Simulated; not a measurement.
# BSiP (triplet): one geometry, many settings

What do other methods and options give for BSiP (triplet) at this geometry, and how long do they take?

Program: an electronic-structure code, Gaussian basis. Level of theory: the settings change from run to run. These are calculated values, not measurements.

29 further runs of the same task are left out: 5 for a known fault of the program, 9 that didn't finish, 15 set aside as unsound or not needed. Runs told in other sessions of the task aren't counted.

### Step 1. The geometry

The geometry is a PBE0/def2-TZVP stationary point (not a proven minimum).

3 atoms, charge 0, spin multiplicity 3.

Atoms are counted from 1 here; the program's logs count them from 0.

Bond lengths: B1–P2 1.813 Å, B1–Si3 2.032 Å, P2–Si3 2.135 Å. Angles: P2–B1–Si3 67.2°, B1–P2–Si3 61.3°, B1–Si3–P2 51.5°.

### Step 2. FCI/STO-3G

Input file in.yaml:

```yaml
crystal:
  periodic: [false, false, false]
  atoms:
    - {symbol: B, position_ang: [0.000000, -1.336957, 0.188448]}
    - {symbol: P, position_ang: [0.000000, 0.294228, 0.979363]}
    - {symbol: Si, position_ang: [0.000000, 0.190151, -1.152618]}
basis:
  gaussian: {orbitals: STO-3G}
magnetization: {spin_polarized: false, initial_magnetization: 2}
correlation: {method: fci, electrons: outside_noble_gas}
```

Launch:

```bash
$ dft run in.yaml --threads 1 --pin off --events-out ev --progress --plain --max-ram 2393MiB
```

Log:

```text
Functional definition: HF
  name "HF"
  cite "Fock, Z. Phys. 61, 126 (1930) doi:10.1007/BF01340294"
  parent pbe
  exchange = exact_x
  correlation = 0
410 factors; integrals over basis functions are off by at most 2.8e-8 eV
mean field evaluation 1: about -17596.3397 eV, gradient 8.9e0 eV
mean field evaluation 2: about -17596.3625 eV, gradient 8.9e0 eV
mean field evaluation 4: about -17597.4184 eV, gradient 2.7e0 eV
mean field evaluation 8: about -17597.6828 eV, gradient 1.2e-1 eV
mean field evaluation 16: about -17593.9819 eV, gradient 8.2e0 eV
mean field evaluation 32: about -17595.1091 eV, gradient 1.4e1 eV
mean field evaluation 64: about -17597.5269 eV, gradient 2.5e0 eV
mean field evaluation 96: about -17595.4764 eV, gradient 3.5e0 eV
mean field -17597.68220646 eV, -646.7028929498 hartree, gradient 1.7e-6 eV, S^2 2.000000; 12 other end points of the search recorded, 0 dependent functions left out
mean field evaluation 128: about -17597.9691 eV, gradient 4.4e-1 eV
determinant -17597.68220646 eV, -646.7028929498 hartree, with singles and doubles -17601.72831872 eV, -646.8515848328 hartree
determinant -17596.52987297 eV, -646.6605454754 hartree, with singles and doubles -17599.68949247 eV, -646.7766593501 hartree
determinant -17594.60917362 eV, -646.5899610762 hartree, with singles and doubles -17599.04094262 eV, -646.7528255830 hartree
11 core orbitals not correlated: weight in the atoms' cores, before any rotation towards them, 1.000 or more for the frozen orbitals, at most 0.000 for the correlated occupied ones
reference -17597.68220646 eV, -646.7028929498 hartree; 7, 5 occupied and 5, 7 virtual orbitals, 410 factors
state -17602.02839725 eV, -646.8626125156 hartree
Total energy: -17602.02839725 eV, -646.8626125156 hartree
```

Wall time 6 s (1 thread of Arm Neoverse V1, shared host).

From the report: 426,888 determinants, symmetry A'.

### Step 3. BCCD/cc-pVDZ

in.yaml, as its differences from that of step 2:

```diff
@@ -7,4 +7,5 @@
 basis:
-  gaussian: {orbitals: STO-3G}
+  gaussian: {orbitals: cc-pVDZ}
 magnetization: {spin_polarized: false, initial_magnetization: 2}
-correlation: {method: fci, electrons: outside_noble_gas}
+hamiltonian: {xc: {name: PBE0}}
+correlation: {method: bccd, electrons: outside_noble_gas}
```

Launched as before.

Log, cut to the lines that bear on the results:

```text
Functional definition: PBE0
  name "PBE0"
  cite "Adamo & Barone, J. Chem. Phys. 110, 6158 (1999) doi:10.1063/1.478522"
  cite "Perdew, Burke & Ernzerhof, Phys. Rev. Lett. 77, 3865 (1996) doi:10.1103/PhysRevLett.77.3865"
  parent pbe
[...]
510 factors; integrals over basis functions are off by at most 8.6e-4 eV
[...]
mean field -17831.07913781 eV, -655.2800719750 hartree, gradient 1.9e-6 eV, S^2 2.000000; 2 other end points of the search recorded, 0 dependent functions left out
[...]
11 core orbitals not correlated: weight in the atoms' cores, before any rotation towards them, 1.000 or more for the frozen orbitals, at most 0.000 for the correlated occupied ones
reference -17802.28350826 eV, -654.2218521074 hartree; 7, 5 occupied and 32, 34 virtual orbitals, 510 factors
second order -7.21421260 eV of doubles, -0.28812612 eV of singles
cycle   1  -7.44518276 eV  change    5.4e-2 eV  update   1.1e-1
[...]
cycle  15  -7.80433762 eV  change    1.0e-5 eV  update   8.8e-6
Total energy: -17810.08784588 eV, -654.5086562249 hartree
```

It took 4.2 s on 1 thread of Arm Neoverse V1, shared host.

From the report: correlation -7.8043 eV; largest double amplitude 0.07.

### Step 4. MP2 on ROHF/STO-3G

in.yaml, as its differences from that of step 3:

```diff
@@ -7,5 +7,6 @@
 basis:
-  gaussian: {orbitals: cc-pVDZ}
+  gaussian: {orbitals: STO-3G}
 magnetization: {spin_polarized: false, initial_magnetization: 2}
-hamiltonian: {xc: {name: PBE0}}
-correlation: {method: bccd, electrons: outside_noble_gas}
+correlation: {method: mp2, electrons: outside_noble_gas}
+scf: {lower_state_search: light}
+output: {forces: true}
```

The command is unchanged.

Log, cut to the lines that bear on the results:

```text
Functional definition: HF
  name "HF"
  cite "Fock, Z. Phys. 61, 126 (1930) doi:10.1007/BF01340294"
  parent pbe
[...]
258 factors; integrals over basis functions are off by at most 3.1e-5 eV
[...]
mean field -17597.68213213 eV, -646.7028902183 hartree, gradient 6.9e-6 eV, S^2 2.000000; 12 other end points of the search recorded, 0 dependent functions left out
[...]
11 core orbitals not correlated: weight in the atoms' cores, before any rotation towards them, 1.000 or more for the frozen orbitals, at most 0.000 for the correlated occupied ones
reference -17597.68213213 eV, -646.7028902183 hartree; 7, 5 occupied and 5, 7 virtual orbitals, 258 factors
second order -3.55170024 eV of doubles, -0.08055407 eV of singles
[...]
Total energy: -17601.31438644 eV, -646.8363731024 hartree
Atom 0 at     0.000000    -1.336957     0.188448 Å, force    -0.000000     1.401320    -0.305617 eV/Å
Atom 1 at     0.000000     0.294228     0.979363 Å, force    -0.000000    -0.682828    -0.415107 eV/Å
Atom 2 at     0.000000     0.190151    -1.152618 Å, force     0.000000    -0.718492     0.720724 eV/Å
Dipole moment:    -0.000000     0.184152    -0.050239 e Å
```

Wall time 0.87 s (1 thread of Arm Neoverse V1, shared host).

### Step 5. BCCD(T)/cc-pVDZ

Input file in.yaml:

```yaml
crystal:
  periodic: [false, false, false]
  atoms:
    - {symbol: B, position_ang: [0.000000, -1.336957, 0.188448]}
    - {symbol: P, position_ang: [0.000000, 0.294228, 0.979363]}
    - {symbol: Si, position_ang: [0.000000, 0.190151, -1.152618]}
basis:
  gaussian: {orbitals: cc-pVDZ, point_charges: [{charge: 0.50, position_ang: [4.600, 0.279, 0.453]}]}
magnetization: {spin_polarized: false, initial_magnetization: 2}
hamiltonian: {xc: {name: PBE}, pseudopotentials: {relativity: none}}
correlation: {method: bccd_t, electrons: valence}
scf: {lower_state_search: full}
```

Launched as before.

Log, cut to the lines that bear on the results:

```text
Functional definition: PBE
  name "PBE"
  cite "Perdew, Burke & Ernzerhof, Phys. Rev. Lett. 77, 3865 (1996) doi:10.1103/PhysRevLett.77.3865"
  parent pbe
[...]
510 factors; integrals over basis functions are off by at most 8.6e-4 eV
[...]
mean field -17829.58712646 eV, -655.2252415692 hartree, gradient 5.2e-6 eV, S^2 2.000000; 8 other end points of the search recorded, 0 dependent functions left out
[...]
11 core orbitals not correlated: weight in the atoms' cores, before any rotation towards them, 1.000 or more for the frozen orbitals, at most 0.000 for the correlated occupied ones
reference -17802.00986616 eV, -654.2117959458 hartree; 7, 5 occupied and 32, 34 virtual orbitals, 510 factors
second order -7.37202426 eV of doubles, -0.41576881 eV of singles
cycle   1  -7.61745220 eV  change    1.6e-1 eV  update   1.1e-1
[...]
cycle  15  -7.99535385 eV  change    7.9e-6 eV  update   8.9e-6
perturbative correction -0.49551742 eV, -0.0182099292 hartree
Total energy: -17810.50073743 eV, -654.5238297097 hartree
```

Run time: 8.5 s. Hardware: 1 thread of Arm Neoverse V1, shared host.

From the report: correlation -8.4909 eV; largest double amplitude 0.07.

### Step 6. CCSD on UHF/6-31++G**

Input file in.yaml:

```yaml
crystal:
  periodic: [false, false, false]
  atoms:
    - {symbol: B, position_ang: [0.000000, -1.336957, 0.188448]}
    - {symbol: P, position_ang: [0.000000, 0.294228, 0.979363]}
    - {symbol: Si, position_ang: [0.000000, 0.190151, -1.152618]}
basis:
  gaussian: {orbitals: "6-31++G**", point_charges: [{charge: -0.50, position_ang: [3.492, 0.296, -0.640]}]}
magnetization: {spin_polarized: true, initial_magnetization: 2}
correlation: {method: ccsd, electrons: outside_noble_gas}
accuracy: high
output: {forces: true}
```

Same command.

Log, cut to the lines that bear on the results:

```text
Functional definition: HF
  name "HF"
  cite "Fock, Z. Phys. 61, 126 (1930) doi:10.1007/BF01340294"
  parent pbe
[...]
1199 factors; integrals over basis functions are off by at most 4.1e-9 eV
[...]
mean field -17801.94648754 eV, -654.2094668246 hartree, gradient 2.6e-8 eV, S^2 2.113197; 11 other end points of the search recorded, 0 dependent functions left out
determinant -17801.94648754 eV, -654.2094668246 hartree, with singles and doubles -17809.09535964 eV, -654.4721830283 hartree
determinant -17800.61871596 eV, -654.1606721187 hartree, with singles and doubles -17807.58963462 eV, -654.4168486546 hartree
determinant -17800.42889622 eV, -654.1536963721 hartree, with singles and doubles -17807.23414742 eV, -654.4037847408 hartree
determinant -17799.64408435 eV, -654.1248550677 hartree, with singles and doubles -17806.80846515 eV, -654.3881412060 hartree
11 core orbitals not correlated: weight in the atoms' cores, before any rotation towards them, 1.000 or more for the frozen orbitals, at most 0.000 for the correlated occupied ones
reference -17801.94648754 eV, -654.2094668246 hartree; 7, 5 occupied and 47, 49 virtual orbitals, 1199 factors
second order -6.33760857 eV of doubles, -0.00000000 eV of singles
cycle   1  -7.14067546 eV  change   -1.0e-1 eV  update   2.1e-2
[...]
cycle  30  -7.16232496 eV  change   4.9e-10 eV  update   1.1e-9
[...]
Total energy: -17809.10881250 eV, -654.4726774119 hartree
Atom 0 at     0.000000    -1.336957     0.188448 Å, force    -0.029498    -0.160376    -0.002031 eV/Å
Atom 1 at     0.000000     0.294228     0.979363 Å, force     0.000950     0.112963     0.292322 eV/Å
Atom 2 at     0.000000     0.190151    -1.152618 Å, force     0.171202     0.038809    -0.258601 eV/Å
Dipole moment:     0.208648     0.225737    -0.208995 e Å
```

Wall time 38 s (1 thread of Arm Neoverse V1, shared host); peak memory 0.4 GiB.

From the report: ⟨S²⟩ of the determinant 2.113 (pure triplet: 2.00); correlation -7.1623 eV; T1 0.041; largest double amplitude 0.03.

### Step 7. The runs in one table

Where basis and cores are those of an earlier UCCSDT(Q)/cc-pVDZ run (-17810.7422 eV), and the records show the same count of frozen orbitals and kind of state, the miss against it is given; a blank cell means that this couldn't be shown.

```
                                                   level         correlated  functions  energy (eV)  from UCCSDT(Q) (meV)    time
                                              FCI/STO-3G  outside noble gas         23  -17602.0284                           6 s
                         BCCD/cc-pVDZ (on PBE0 orbitals)  outside noble gas         50  -17810.0878                 654.4   4.2 s
                                      MP2 on ROHF/STO-3G  outside noble gas         23  -17601.3144                        0.87 s
BCCD(T)/cc-pVDZ (beside a point charge, on PBE orbitals)            valence         50  -17810.5007                         8.5 s
           CCSD on UHF/6-31++G** (beside a point charge)  outside noble gas         65  -17809.1088                          38 s
```

### Step 8. Outcome

| quantity | value |
| --- | --- |
| runs | 5 |
| quickest | MP2 on ROHF/STO-3G, 0.87 s |
| slowest | CCSD on UHF/6-31++G** (beside a point charge), 38 s |

Total energies in different bases, with other cores or another treatment of relativity can't be set against each other. CCSD on UHF/6-31++G** (beside a point charge) took 44 times as long as MP2 on ROHF/STO-3G; the jobs differ in more than the method. Cores frozen from Kohn-Sham orbitals shift the total energy.
